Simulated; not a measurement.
In PBE+D3(BJ) in a plane-wave PAW code, Ni in the fcc (Cu type) structure (Fm-3m) relaxes to a = 3.479 Å. Ni has 12 nearest neighbours from 2.46 Å (cuboctahedral).

Electronic character: metallic (no gap). The magnetic state found is ferromagnetic. The net moment is 0.63 μB per atom.

Measured, for comparison: a (Å) 3.508 [static lattice; 0 K; as given in Daniel Mejia-Rodriguez, S. B. Trickey, Physical review. B. (2018), arXiv:1807.09216] against 3.479. The calculation is for a static lattice.

The PBE+D3(BJ) relaxation kept the symmetry of its start. The final state is ferromagnetic, chosen from 3 collinear starts compared on coarse meshes (ties went to the first, and starts can fall back to one state), not a proven ground state. Textbook magnetic order: ferromagnetic. The pairwise dispersion correction was not fitted to metals.

Potentials: the earlier of the program's two PAW sets.
